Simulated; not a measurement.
**C₅H₁₂O: single points with varied inputs**

How do the results and run time of C₅H₁₂O respond when the settings are drawn wide?

Program: an electronic-structure code, Gaussian basis. Level of theory: the settings change from run to run. These are calculated values, not measurements.

### 1 The molecule

An earlier PBE0-D4 in a triple-zeta def2 set relaxation fixed the geometry.

SMILES `CCCCOC`, 18 atoms, charge 0, spin multiplicity 1.

Atoms are counted from 1 here; the program's logs count them from 0.

Bond lengths: C1–C2 1.519 Å, C1–H7 1.093 Å, C1–H8 1.093 Å, C1–H9 1.092 Å, C2–C3 1.520 Å, C2–H10 1.096 Å, C2–H11 1.096 Å, C3–C4 1.509 Å, C3–H12 1.095 Å, C3–H13 1.095 Å, C4–O5 1.404 Å, C4–H14 1.103 Å, C4–H15 1.103 Å, O5–C6 1.398 Å, C6–H16 1.090 Å, C6–H17 1.100 Å, C6–H18 1.100 Å. Angles: C2–C1–H7 111.1°, C2–C1–H8 111.1°, C2–C1–H9 111.6°, H7–C1–H8 107.5°, H7–C1–H9 107.7°, H8–C1–H9 107.7°, C1–C2–C3 112.7°, C1–C2–H10 109.5°, C1–C2–H11 109.5°, C3–C2–H10 109.4°, C3–C2–H11 109.4°, H10–C2–H11 106.0°, C2–C3–C4 112.6°, C2–C3–H12 110.0°, C2–C3–H13 110.0°, C4–C3–H12 108.7°, C4–C3–H13 108.7°, H12–C3–H13 106.5° and more.

### 2 LC-wPBE/cc-pVTZ-DK

Options: charge +1, multiplicity 2, the search for lower states set to light.

File in.yaml:

```yaml
crystal:
  periodic: [false, false, false]
  atoms:
    - {symbol: C, position_ang: [-1.563860, -1.021308, 2.276842]}
    - {symbol: C, position_ang: [-0.335618, -0.480986, 1.565369]}
    - {symbol: C, position_ang: [-0.587420, -0.197526, 0.093920]}
    - {symbol: C, position_ang: [0.633922, 0.340930, -0.610683]}
    - {symbol: O, position_ang: [0.325997, 0.575725, -1.960052]}
    - {symbol: C, position_ang: [1.416099, 1.079068, -2.676966]}
    - {symbol: H, position_ang: [-1.902447, -1.956074, 1.821561]}
    - {symbol: H, position_ang: [-2.393414, -0.310891, 2.223422]}
    - {symbol: H, position_ang: [-1.362272, -1.218887, 3.332035]}
    - {symbol: H, position_ang: [0.000655, 0.437186, 2.060907]}
    - {symbol: H, position_ang: [0.488789, -1.196937, 1.662494]}
    - {symbol: H, position_ang: [-1.403122, 0.525248, -0.014533]}
    - {symbol: H, position_ang: [-0.911674, -1.112066, -0.414021]}
    - {symbol: H, position_ang: [1.467553, -0.376735, -0.532683]}
    - {symbol: H, position_ang: [0.970395, 1.275501, -0.131704]}
    - {symbol: H, position_ang: [1.093936, 1.231308, -3.707513]}
    - {symbol: H, position_ang: [1.761401, 2.039312, -2.267215]}
    - {symbol: H, position_ang: [2.263683, 0.378532, -2.669582]}
basis:
  gaussian: {orbitals: cc-pVTZ-DK}
total_charge: 1
magnetization: {spin_polarized: true, initial_magnetization: 1}
hamiltonian: {xc: {name: LC-wPBE}}
scf: {lower_state_search: light}
output: {forces: true}
```

Run with:

```bash
$ dft run in.yaml --threads 2 --pin off --events-out ev --progress --plain --max-ram 22528MiB --backend cuda --devices 0, --max-vram 18GiB
```

The log of the run, shortened:

```text
Functional definition: LC-wPBE
  name "LC-wPBE"
  cite "Vydrov & Scuseria, J. Chem. Phys. 125, 234109 (2006) doi:10.1063/1.2409292"
  cite "Heyd & Scuseria, J. Chem. Phys. 120, 7274 (2004) doi:10.1063/1.1668634"
  cite "Ernzerhof & Perdew, J. Chem. Phys. 109, 3313 (1998) doi:10.1063/1.476928"
  cite "Perdew, Burke & Ernzerhof, Phys. Rev. Lett. 77, 3865 (1996) doi:10.1103/PhysRevLett.77.3865"
  parent pbe
[...]
1712 factors; their error is unknown
581 factors; integrals over basis functions are off by at most 1.9e-5 eV
[...]
mean field -7419.82988571 eV, -272.6737189586 hartree, gradient 5.3e-5 eV, S^2 0.755156; 0 other end points of the search recorded, 0 dependent functions left out
[...]
reference -7419.82988572 eV, -272.6737189589 hartree; 25, 24 occupied and 323, 324 virtual orbitals, 1712 factors
Total energy: -7419.82988572 eV, -272.6737189589 hartree
Relativity: scalar
Atom 0 at    -1.563860    -1.021308     2.276842 Å, force    -0.155794    -0.022613    -0.098507 eV/Å
Atom 1 at    -0.335618    -0.480986     1.565369 Å, force     0.326734     0.053034     0.184150 eV/Å
Atom 2 at    -0.587420    -0.197526     0.093920 Å, force    -0.352914    -0.069676    -0.152724 eV/Å
Atom 3 at     0.633922     0.340930    -0.610683 Å, force    -1.474091    -0.710549     1.109655 eV/Å
Atom 4 at     0.325997     0.575725    -1.960052 Å, force     1.261955     0.235459     0.596632 eV/Å
Atom 5 at     1.416099     1.079068    -2.676966 Å, force     0.118880     0.428931    -1.625914 eV/Å
Atom 6 at    -1.902447    -1.956074     1.821561 Å, force     0.045934     0.076524     0.057354 eV/Å
Atom 7 at    -2.393414    -0.310891     2.223422 Å, force     0.085829    -0.057261     0.024469 eV/Å
Atom 8 at    -1.362272    -1.218887     3.332035 Å, force     0.036387     0.050828    -0.163550 eV/Å
Atom 9 at     0.000655     0.437186     2.060907 Å, force    -0.040138    -0.063708    -0.025071 eV/Å
Atom 10 at     0.488789    -1.196937     1.662494 Å, force    -0.070090     0.037261    -0.000652 eV/Å
Atom 11 at    -1.403122     0.525248    -0.014533 Å, force     0.082831    -0.049737     0.028647 eV/Å
Atom 12 at    -0.911674    -1.112066    -0.414021 Å, force     0.047047     0.067763     0.057692 eV/Å
Atom 13 at     1.467553    -0.376735    -0.532683 Å, force     0.205929     0.203989    -0.347608 eV/Å
Atom 14 at     0.970395     1.275501    -0.131704 Å, force     0.237547     0.102372    -0.372321 eV/Å
Atom 15 at     1.093936     1.231308    -3.707513 Å, force    -0.046915    -0.047658     0.140293 eV/Å
Atom 16 at     1.761401     2.039312    -2.267215 Å, force    -0.131892    -0.192720     0.275289 eV/Å
Atom 17 at     2.263683     0.378532    -2.669582 Å, force    -0.177240    -0.042238     0.312167 eV/Å
Dipole moment:     0.899693     0.519510    -1.022368 e Å
```

Run time: 5.5 s. Hardware: 1 × H100 (card shared with other runs) with 2 threads of AMD EPYC 7R13, shared host; peak host memory 0.93 GiB.

Largest force 1.977 eV/Å, ⟨S²⟩ 0.755.

### 3 PBE-QIDH/def2-SVPD

Options: multiplicity 3, coordinates scaled by 0.96, a point charge of -1.00 e beside it.

File in.yaml:

```yaml
crystal:
  periodic: [false, false, false]
  atoms:
    - {symbol: C, position_ang: [-1.501306, -0.980456, 2.185768]}
    - {symbol: C, position_ang: [-0.322193, -0.461747, 1.502754]}
    - {symbol: C, position_ang: [-0.563924, -0.189625, 0.090163]}
    - {symbol: C, position_ang: [0.608565, 0.327293, -0.586255]}
    - {symbol: O, position_ang: [0.312957, 0.552696, -1.881650]}
    - {symbol: C, position_ang: [1.359455, 1.035905, -2.569887]}
    - {symbol: H, position_ang: [-1.826349, -1.877831, 1.748699]}
    - {symbol: H, position_ang: [-2.297678, -0.298456, 2.134485]}
    - {symbol: H, position_ang: [-1.307782, -1.170131, 3.198754]}
    - {symbol: H, position_ang: [0.000629, 0.419699, 1.978471]}
    - {symbol: H, position_ang: [0.469237, -1.149059, 1.595994]}
    - {symbol: H, position_ang: [-1.346997, 0.504238, -0.013951]}
    - {symbol: H, position_ang: [-0.875207, -1.067583, -0.397460]}
    - {symbol: H, position_ang: [1.408851, -0.361665, -0.511375]}
    - {symbol: H, position_ang: [0.931579, 1.224480, -0.126436]}
    - {symbol: H, position_ang: [1.050179, 1.182056, -3.559213]}
    - {symbol: H, position_ang: [1.690945, 1.957739, -2.176526]}
    - {symbol: H, position_ang: [2.173135, 0.363390, -2.562799]}
basis:
  gaussian: {orbitals: def2-SVPD, point_charges: [{charge: -1.00, position_ang: [4.773, -0.308, 0.671]}]}
magnetization: {spin_polarized: true, initial_magnetization: 2}
hamiltonian: {xc: {name: PBE-QIDH}}
output: {forces: true}
```

Run with:

```bash
$ dft run in.yaml --threads 2 --pin off --events-out ev --progress --plain --max-ram 22528MiB --backend cpu
```

The log of the run, shortened:

```text
Functional definition: PBE-QIDH
  name "PBE-QIDH"
  cite "Brémond, Sancho-García, Pérez-Jiménez & Adamo, J. Chem. Phys. 141, 031101 (2014) doi:10.1063/1.4890314"
  cite "Perdew, Burke & Ernzerhof, Phys. Rev. Lett. 77, 3865 (1996) doi:10.1103/PhysRevLett.77.3865"
[...]
2179 factors; integrals over basis functions are off by at most 9.5e-4 eV
[...]
mean field -7394.16796618 eV, -271.7306608101 hartree, gradient 7.2e-6 eV, S^2 2.009387; 6 other end points of the search recorded, 0 dependent functions left out
6 core orbitals not correlated: weight in the atoms' cores, before any rotation towards them, 1.000 or more for the frozen orbitals, at most 0.000 for the correlated occupied ones
reference -7394.16798452 eV, -271.7306614840 hartree; 20, 18 occupied and 193, 195 virtual orbitals, 2179 factors
second order -28.11393333 eV of doubles, -0.00000000 eV of singles
[...]
Atom 8 at    -1.307782    -1.170131     3.198754 Å, force     0.318092    -0.343407     1.767573 eV/Å
Atom 9 at     0.000629     0.419699     1.978471 Å, force     0.630718     1.486635     0.828181 eV/Å
Atom 10 at     0.469237    -1.149059     1.595994 Å, force     1.421657    -1.096359     0.207834 eV/Å
Atom 11 at    -1.346997     0.504238    -0.013951 Å, force    -1.369738     1.168069    -0.229339 eV/Å
Atom 12 at    -0.875207    -1.067583    -0.397460 Å, force    -0.604391    -1.472105    -0.831579 eV/Å
Atom 13 at     1.408851    -0.361665    -0.511375 Å, force     1.776167    -0.886460    -0.151905 eV/Å
Atom 14 at     0.931579     1.224480    -0.126436 Å, force     0.886839     1.622961     0.393121 eV/Å
Atom 15 at     1.050179     1.182056    -3.559213 Å, force    -0.582183     0.295437    -1.705575 eV/Å
Atom 16 at     1.690945     1.957739    -2.176526 Å, force     0.448409     1.640353     1.139547 eV/Å
Atom 17 at     2.173135     0.363390    -2.562799 Å, force     1.422335    -1.417867     0.501777 eV/Å
Dipole moment:     0.906749    -0.498556     0.877524 e Å
```

It took 1.8 min on 2 threads of AMD EPYC 7R13, shared host; peak memory 1.3 GiB.

Largest force 2.207 eV/Å, dipole 6.52 D, ⟨S²⟩ 2.009.

### 4 CAM-B3LYP/def2-TZVP

Options: atoms shaken by 0.03 Å, finite nuclei, D4 dispersion.

File in.yaml:

```yaml
crystal:
  periodic: [false, false, false]
  atoms:
    - {symbol: C, position_ang: [-1.576231, -1.099005, 2.322402]}
    - {symbol: C, position_ang: [-0.341535, -0.458746, 1.520446]}
    - {symbol: C, position_ang: [-0.602359, -0.151034, 0.081248]}
    - {symbol: C, position_ang: [0.592512, 0.350262, -0.650590]}
    - {symbol: O, position_ang: [0.322741, 0.586463, -1.956405]}
    - {symbol: C, position_ang: [1.432442, 1.052629, -2.638088]}
    - {symbol: H, position_ang: [-1.964688, -1.977390, 1.785636]}
    - {symbol: H, position_ang: [-2.351758, -0.343854, 2.212159]}
    - {symbol: H, position_ang: [-1.376057, -1.245596, 3.338961]}
    - {symbol: H, position_ang: [-0.021553, 0.436387, 2.060767]}
    - {symbol: H, position_ang: [0.506192, -1.174628, 1.699117]}
    - {symbol: H, position_ang: [-1.381078, 0.562354, 0.015490]}
    - {symbol: H, position_ang: [-0.960691, -1.075351, -0.381447]}
    - {symbol: H, position_ang: [1.481305, -0.375003, -0.525079]}
    - {symbol: H, position_ang: [0.989974, 1.257886, -0.134116]}
    - {symbol: H, position_ang: [1.114512, 1.230330, -3.722062]}
    - {symbol: H, position_ang: [1.777440, 2.010430, -2.255333]}
    - {symbol: H, position_ang: [2.207602, 0.384873, -2.653837]}
basis:
  gaussian: {orbitals: def2-TZVP, nuclear_model: gaussian}
hamiltonian: {xc: {name: CAM-B3LYP}, dispersion: d4}
output: {forces: true}
```

Launched as before.

The log of the run, shortened:

```text
Functional definition: CAM-B3LYP
  name "CAM-B3LYP"
  cite "Yanai, Tew & Handy, Chem. Phys. Lett. 393, 51 (2004) doi:10.1016/j.cplett.2004.06.011"
  cite "Iikura, Tsuneda, Yanai & Hirao, J. Chem. Phys. 115, 3540 (2001) doi:10.1063/1.1383587"
  cite "Becke, Phys. Rev. A 38, 3098 (1988) doi:10.1103/PhysRevA.38.3098"
  cite "Lee, Yang & Parr, Phys. Rev. B 37, 785 (1988) doi:10.1103/PhysRevB.37.785"
  cite "Vosko, Wilk & Nusair, Can. J. Phys. 58, 1200 (1980) doi:10.1139/p80-159"
[...]
  # Exact exchange under (alpha + beta erf(omega r))/r, Becke's under what is left of 1/r.
[...]
1579 factors; their error is unknown
477 factors; integrals over basis functions are off by at most 1.5e-5 eV
[...]
mean field -7426.21962801 eV, -272.9085376569 hartree, gradient 3.9e-5 eV, S^2 0.000000; 0 other end points of the search recorded, 0 dependent functions left out
[...]
Atom 8 at    -1.376057    -1.245596     3.338961 Å, force     0.387773    -0.471215     1.355822 eV/Å
Atom 9 at    -0.021553     0.436387     2.060767 Å, force    -0.158034     0.117937    -0.017532 eV/Å
Atom 10 at     0.506192    -1.174628     1.699117 Å, force    -0.501235     0.548133    -0.684855 eV/Å
Atom 11 at    -1.381078     0.562354     0.015490 Å, force    -0.952443     0.826743    -0.186630 eV/Å
Atom 12 at    -0.960691    -1.075351    -0.381447 Å, force    -0.036756     0.118331    -0.278567 eV/Å
Atom 13 at     1.481305    -0.375003    -0.525079 Å, force    -1.145644     0.521974    -0.292084 eV/Å
Atom 14 at     0.989974     1.257886    -0.134116 Å, force    -0.342706    -0.075826    -0.298081 eV/Å
Atom 15 at     1.114512     1.230330    -3.722062 Å, force     0.397000    -0.232416     1.410456 eV/Å
Atom 16 at     1.777440     2.010430    -2.255333 Å, force     0.111406     0.225313     0.252765 eV/Å
Atom 17 at     2.207602     0.384873    -2.653837 Å, force     2.125843    -1.938264     0.166188 eV/Å
Dipole moment:     0.199423     0.048903     0.085273 e Å
```

Run time: 12 s. Hardware: 2 threads of AMD EPYC 7R13, shared host; peak memory 0.91 GiB.

Largest force 4.044 eV/Å, dipole 1.07 D.

### 5 BHLYP/6-31G

Set apart from the defaults: D3(BJ) dispersion, relativity set to none.

File in.yaml:

```yaml
crystal:
  periodic: [false, false, false]
  atoms:
    - {symbol: C, position_ang: [-1.563860, -1.021308, 2.276842]}
    - {symbol: C, position_ang: [-0.335618, -0.480986, 1.565369]}
    - {symbol: C, position_ang: [-0.587420, -0.197526, 0.093920]}
    - {symbol: C, position_ang: [0.633922, 0.340930, -0.610683]}
    - {symbol: O, position_ang: [0.325997, 0.575725, -1.960052]}
    - {symbol: C, position_ang: [1.416099, 1.079068, -2.676966]}
    - {symbol: H, position_ang: [-1.902447, -1.956074, 1.821561]}
    - {symbol: H, position_ang: [-2.393414, -0.310891, 2.223422]}
    - {symbol: H, position_ang: [-1.362272, -1.218887, 3.332035]}
    - {symbol: H, position_ang: [0.000655, 0.437186, 2.060907]}
    - {symbol: H, position_ang: [0.488789, -1.196937, 1.662494]}
    - {symbol: H, position_ang: [-1.403122, 0.525248, -0.014533]}
    - {symbol: H, position_ang: [-0.911674, -1.112066, -0.414021]}
    - {symbol: H, position_ang: [1.467553, -0.376735, -0.532683]}
    - {symbol: H, position_ang: [0.970395, 1.275501, -0.131704]}
    - {symbol: H, position_ang: [1.093936, 1.231308, -3.707513]}
    - {symbol: H, position_ang: [1.761401, 2.039312, -2.267215]}
    - {symbol: H, position_ang: [2.263683, 0.378532, -2.669582]}
basis:
  gaussian: {orbitals: 6-31G}
hamiltonian: {xc: {name: BHLYP}, dispersion: d3bj, pseudopotentials: {relativity: none}}
```

Same command.

The log of the run:

```text
Functional definition: BHLYP
  name "BHLYP"
  cite "Becke, J. Chem. Phys. 98, 1372 (1993) doi:10.1063/1.464304"
  cite "Becke, Phys. Rev. A 38, 3098 (1988) doi:10.1103/PhysRevA.38.3098"
  cite "Lee, Yang & Parr, Phys. Rev. B 37, 785 (1988) doi:10.1103/PhysRevB.37.785"
  parameter a = 0.5
  exchange = (1 - a)*b88_x + a*exact_x
  correlation = lyp_c
1094 factors; integrals over basis functions are off by at most 2.0e-4 eV
mean field evaluation 1: about -7415.3053 eV, gradient 4.4e1 eV
mean field evaluation 2: about -7416.7013 eV, gradient 3.8e1 eV
mean field evaluation 4: about -7419.7849 eV, gradient 1.7e0 eV
mean field evaluation 8: about -7420.6514 eV, gradient 1.8e-1 eV
mean field evaluation 16: about -7420.6518 eV, gradient 3.5e-5 eV
mean field -7420.65182146 eV, -272.7039245401 hartree, gradient 3.5e-5 eV, S^2 0.000000; 0 other end points of the search recorded, 0 dependent functions left out
reference -7420.65197962 eV, -272.7039303523 hartree; 25, 25 occupied and 53, 53 virtual orbitals, 1094 factors
Total energy: -7421.06558858 eV, -272.7191302013 hartree
```

It took 2.6 s on 2 threads of AMD EPYC 7R13, shared host.

### 6 B2PLYP/def2-SVPD

This run has atoms shaken by 0.15 Å.

File in.yaml:

```yaml
crystal:
  periodic: [false, false, false]
  atoms:
    - {symbol: C, position_ang: [-1.583075, -1.043972, 2.092086]}
    - {symbol: C, position_ang: [-0.641679, -0.500464, 1.594416]}
    - {symbol: C, position_ang: [-0.631569, -0.237623, 0.067830]}
    - {symbol: C, position_ang: [0.715084, 0.222154, -0.786141]}
    - {symbol: O, position_ang: [0.419817, 0.585605, -1.830606]}
    - {symbol: C, position_ang: [1.252516, 1.014706, -2.805925]}
    - {symbol: H, position_ang: [-2.006812, -1.843302, 1.839055]}
    - {symbol: H, position_ang: [-2.447872, -0.162497, 2.377489]}
    - {symbol: H, position_ang: [-1.192874, -1.084181, 3.360093]}
    - {symbol: H, position_ang: [0.222351, 0.403415, 2.098674]}
    - {symbol: H, position_ang: [0.639487, -1.468529, 1.447776]}
    - {symbol: H, position_ang: [-1.414083, 0.435831, -0.028701]}
    - {symbol: H, position_ang: [-1.002297, -1.124547, -0.084661]}
    - {symbol: H, position_ang: [1.413434, -0.631293, -0.572326]}
    - {symbol: H, position_ang: [0.971055, 1.159279, -0.028308]}
    - {symbol: H, position_ang: [1.085822, 1.219031, -3.634199]}
    - {symbol: H, position_ang: [1.824467, 1.576001, -2.317640]}
    - {symbol: H, position_ang: [2.380776, 0.476230, -2.608072]}
basis:
  gaussian: {orbitals: def2-SVPD}
hamiltonian: {xc: {name: B2PLYP}}
```

Same command.

The log of the run, shortened:

```text
Functional definition: B2PLYP
  name "B2PLYP"
  cite "Grimme, J. Chem. Phys. 124, 034108 (2006) doi:10.1063/1.2148954"
  cite "Becke, Phys. Rev. A 38, 3098 (1988) doi:10.1103/PhysRevA.38.3098"
  cite "Lee, Yang & Parr, Phys. Rev. B 37, 785 (1988) doi:10.1103/PhysRevB.37.785"
[...]
2180 factors; integrals over basis functions are off by at most 9.3e-4 eV
[...]
mean field -7391.77028582 eV, -271.6425476819 hartree, gradient 1.5e-6 eV, S^2 0.000000; 0 other end points of the search recorded, 0 dependent functions left out
6 core orbitals not correlated: weight in the atoms' cores, before any rotation towards them, 1.000 or more for the frozen orbitals, at most 0.000 for the correlated occupied ones
reference -7391.77049394 eV, -271.6425553301 hartree; 19, 19 occupied and 194, 194 virtual orbitals, 2180 factors
second order -32.41362957 eV of doubles, -0.00000000 eV of singles
Total energy: -7400.52217392 eV, -271.9641736375 hartree
```

It took 16 s on 2 threads of AMD EPYC 7R13, shared host.

### 7 wPBEh/6-31G

This run has multiplicity 3, restricted open-shell orbitals, relativity set to none, high accuracy.

File in.yaml:

```yaml
crystal:
  periodic: [false, false, false]
  atoms:
    - {symbol: C, position_ang: [-1.563860, -1.021308, 2.276842]}
    - {symbol: C, position_ang: [-0.335618, -0.480986, 1.565369]}
    - {symbol: C, position_ang: [-0.587420, -0.197526, 0.093920]}
    - {symbol: C, position_ang: [0.633922, 0.340930, -0.610683]}
    - {symbol: O, position_ang: [0.325997, 0.575725, -1.960052]}
    - {symbol: C, position_ang: [1.416099, 1.079068, -2.676966]}
    - {symbol: H, position_ang: [-1.902447, -1.956074, 1.821561]}
    - {symbol: H, position_ang: [-2.393414, -0.310891, 2.223422]}
    - {symbol: H, position_ang: [-1.362272, -1.218887, 3.332035]}
    - {symbol: H, position_ang: [0.000655, 0.437186, 2.060907]}
    - {symbol: H, position_ang: [0.488789, -1.196937, 1.662494]}
    - {symbol: H, position_ang: [-1.403122, 0.525248, -0.014533]}
    - {symbol: H, position_ang: [-0.911674, -1.112066, -0.414021]}
    - {symbol: H, position_ang: [1.467553, -0.376735, -0.532683]}
    - {symbol: H, position_ang: [0.970395, 1.275501, -0.131704]}
    - {symbol: H, position_ang: [1.093936, 1.231308, -3.707513]}
    - {symbol: H, position_ang: [1.761401, 2.039312, -2.267215]}
    - {symbol: H, position_ang: [2.263683, 0.378532, -2.669582]}
basis:
  gaussian: {orbitals: 6-31G}
magnetization: {spin_polarized: false, initial_magnetization: 2}
hamiltonian: {xc: {name: wPBEh}, pseudopotentials: {relativity: none}}
accuracy: high
```

Launched as before.

The log of the run, shortened:

```text
Functional definition: wPBEh
  name "wPBEh"
  cite "Heyd, Scuseria & Ernzerhof, J. Chem. Phys. 118, 8207 (2003) doi:10.1063/1.1564060"
  cite "Krukau, Vydrov, Izmaylov & Scuseria, J. Chem. Phys. 125, 224106 (2006) doi:10.1063/1.2404663"
  cite "Heyd & Scuseria, J. Chem. Phys. 120, 7274 (2004) doi:10.1063/1.1668634"
  cite "Ernzerhof & Perdew, J. Chem. Phys. 109, 3313 (1998) doi:10.1063/1.476928"
  cite "Perdew, Burke & Ernzerhof, Phys. Rev. Lett. 77, 3865 (1996) doi:10.1103/PhysRevLett.77.3865"
  parent pbe
[...]
2158 factors; integrals over basis functions are off by at most 1.1e-8 eV
138 factors; integrals over basis functions are off by at most 7.8e-10 eV
[...]
mean field -7409.42304784 eV, -272.2912747210 hartree, gradient 2.9e-8 eV, S^2 2.000000; 3 other end points of the search recorded, 0 dependent functions left out
reference -7409.42305116 eV, -272.2912748429 hartree; 26, 24 occupied and 52, 54 virtual orbitals, 2158 factors
Total energy: -7409.42305116 eV, -272.2912748429 hartree
```

It took 25 s on 2 threads of AMD EPYC 7R13, shared host.

(Continued in part 2 of 2.)
